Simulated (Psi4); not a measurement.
# C2H3N (SMILES CC#N): wB97M-V/def2-TZVP

Aim: the vertical ionisation energy of C2H3N at wB97M-V/def2-TZVP, from 2 runs. 

The results are computed with Psi4 1.11.

1 further run of the same task is left out (set aside as unsound or not needed).

**Measured values to compare with.**

NIST CCCBDB quotes, for the gas: dipole moment 3.92 D.

How close the calculation comes is told below.

## (1) The system as given

C2H3N has 6 atoms, charge 0, and is taken as a singlet. As SMILES, `CC#N`. Geometry: relaxed at PBE0-D4/def2-TZVP.

Bond lengths: C1–C2 1.449 Å, C2–N3 1.149 Å, C1–H4 1.091 Å, C1–H5 1.091 Å, C1–H6 1.091 Å. Angles: C1–C2–N3 180.0°, C2–C1–H4 110.1°, C2–C1–H5 110.1°, C2–C1–H6 110.1°, H4–C1–H5 108.8°, H4–C1–H6 108.8°, H5–C1–H6 108.8°.

## (2) The energy at wB97M-V/def2-TZVP

job.in reads:

```
memory 2.2 GB

molecule {
  0 1
  C     -0.280940     0.335300    -0.214270
  C      0.554920    -0.662210     0.423280
  N      1.217610    -1.453160     0.928690
  H      0.116120     0.582760    -1.199830
  H     -1.297020    -0.044950    -0.329220
  H     -0.310690     1.242250     0.391350
  symmetry c1
  no_reorient
  no_com
}

set globals {
  basis                def2-TZVP
  puream               true
  e_convergence        1e-09
  d_convergence        1e-08
  scf_type             pk
  dft_radial_points    99
  dft_spherical_points 590
}

energy('wb97m-v')
```

On the command line:

```console
$ psi4 -i job.in -o job.out -n 1
```

job.out:

```text
[...]
  Running in c1 symmetry.
[...]
  Nuclear repulsion =   58.755196754850189
[...]
  Multiplicity = 1
[...]
  Nalpha       = 11
  Nbeta        = 11
[...]
    Number of basis functions: 111
[...]
   @RKS iter   1:  -132.59099866288560   -6.99384e-01   5.33088e-03 DIIS/ADIIS
[...]
   @RKS iter  10:  -132.75117534325182   -1.46656e-11   4.58677e-09 DIIS
[...]
    Orbital Energies [Eh]
    ---------------------
    Doubly Occupied:
       1A    -14.502168     2A    -10.394998     3A    -10.383713
       4A     -1.036042     5A     -0.902246     6A     -0.626403
       7A     -0.574365     8A     -0.574364     9A     -0.474499
      10A     -0.434237    11A     -0.434236
[...]
  @RKS Final Energy:  -132.75117534325182
   => Energetics <=
    Nuclear Repulsion Energy =             58.7551967548501892
    One-Electron Energy =                -294.0800768187721133
    Two-Electron Energy =                 115.7262742781546194
    DFT Exchange-Correlation Energy =     -13.2418763528987924
    Empirical Dispersion Energy =           0.0000000000000000
    VV10 Nonlocal Energy =                  0.0893067954142867
    Total Energy =                       -132.7511753432518162
[...]
 Multipole Moments:
 ------------------------------------------------------------------------------------
     Multipole            Electronic (a.u.)      Nuclear  (a.u.)        Total (a.u.)
 ------------------------------------------------------------------------------------
 L = 1.  Multiply by 2.5417464519 to convert [e a0] to [Debye]
 Dipole X            :        -17.3001606           16.3944324           -0.9057282
 Dipole Y            :         20.6462595          -19.5653172            1.0809423
 Dipole Z            :        -13.1954868           12.5046768           -0.6908100
 Magnitude           :                                                    1.5703497
[...]
```

Run time: 62 s. Hardware: 1 thread of Intel Xeon 6975P-C (Granite Rapids), shared host; peak memory 1.1 GiB.

## (3) The doublet cation at the same level

c2h3n.py reads:

```python
import psi4

psi4.set_memory('2200 MB')
psi4.set_num_threads(1)
psi4.core.set_output_file('run.log', False)

m = psi4.geometry("""
1 2
C     -0.53089966     0.63362517    -0.40491162
C      1.04864682    -1.25139554     0.79988327
N      2.30094943    -2.74607442     1.75496975
H      0.21943500     1.10125680    -2.26735010
H     -2.45101258    -0.08494319    -0.62213563
H     -0.58711901     2.34751228     0.73954432
units au
symmetry c1
no_reorient
no_com
""")

options = {'basis': 'def2-TZVP', 'reference': 'uks', 'puream': True, 'e_convergence': 1e-09, 'd_convergence': 1e-08, 'scf_type': 'pk', 'dft_radial_points': 99, 'dft_spherical_points': 590, 'maxiter': 100}
psi4.set_options(options)

result, w = psi4.energy('wb97m-v', molecule=m, return_wfn=True)
print('E =', round(result, 9))
```

On the command line:

```console
$ python c2h3n.py
```

run.log:

```text
[...]
  Running in c1 symmetry.
[...]
  Nuclear repulsion =   58.755196711164928
[...]
  Multiplicity = 2
[...]
  Nalpha       = 11
  Nbeta        = 10
[...]
    Number of basis functions: 111
[...]
   @UKS iter   1:  -132.22791151907640   -3.36296e-01   3.36266e-03 ADIIS/DIIS
[...]
   @UKS iter  44:  -132.30122364395552    1.65272e-10   1.54929e-09 DIIS
[...]
   @S^2 Observed:                7.535496001E-01
[...]
    Orbital Energies [Eh]
    ---------------------
    Alpha Occupied:
       1A    -14.883161     2A    -10.759634     3A    -10.655202
       4A     -1.422712     5A     -1.180619     6A     -0.907890
       7A     -0.867825     8A     -0.848362     9A     -0.811597
      10A     -0.778092    11A     -0.756418
    Alpha Virtual:
      12A     -0.204303    13A     -0.183078    14A     -0.122207
      15A     -0.035513    16A     -0.035225    17A     -0.030347
      18A     -0.020148    19A      0.045346    20A      0.050479
      21A      0.096760    22A      0.101654    23A      0.109483
      24A      0.186269    25A      0.240435    26A      0.277453
[...]
  @UKS Final Energy:  -132.30122364395552
   => Energetics <=
    Nuclear Repulsion Energy =             58.7551967111649276
    One-Electron Energy =                -287.1475193368804639
    Two-Electron Energy =                 109.0792391521626286
    DFT Exchange-Correlation Energy =     -13.0746149554911124
    Empirical Dispersion Energy =           0.0000000000000000
    VV10 Nonlocal Energy =                  0.0864747850884956
    Total Energy =                       -132.3012236439555238
[...]
 Multipole Moments:
 ------------------------------------------------------------------------------------
     Multipole            Electronic (a.u.)      Nuclear  (a.u.)        Total (a.u.)
 ------------------------------------------------------------------------------------
 L = 1.  Multiply by 2.5417464519 to convert [e a0] to [Debye]
 Dipole X            :        -16.2885141           16.3944324            0.1059183
 Dipole Y            :         19.3990238          -19.5653173           -0.1662935
 Dipole Z            :        -12.4524301           12.5046767            0.0522467
 Magnitude           :                                                    0.2039655
[...]
```

The script printed:

```text
E = -132.301223644
```

Run time: 4.7 min. Hardware: 1 thread of Intel Xeon 6975P-C (Granite Rapids), shared host; peak memory 1.1 GiB.

## (4) Summary of results

At wB97M-V/def2-TZVP:

```
                                          quantity          value
                       singlet C2H3N: total energy  -132.75118 Eh
                      singlet C2H3N: dipole moment         3.99 D
                        singlet C2H3N: HOMO energy      -11.82 eV
                        singlet C2H3N: LUMO energy        2.22 eV
                      singlet C2H3N: HOMO–LUMO gap       14.04 eV
                      doublet cation: total energy  -132.30122 Eh
doublet cation: HOMO energy (highest over α and β)      -20.22 eV
 doublet cation: LUMO energy (lowest over α and β)      -12.65 eV
                              doublet cation: ⟨S²⟩          0.754
vertical ionisation energy (to the doublet cation)      12.244 eV
```

The vertical ionisation energy comes to 12.24 eV (1181 kJ/mol). −ε(HOMO) before ionisation, 11.82 eV, is 0.43 eV below this ionisation energy. At wB97M-V/def2-TZVP: The measured dipole moment is 3.92 D (NIST CCCBDB); the computed value is 0.07 D (1.8 %) too high.
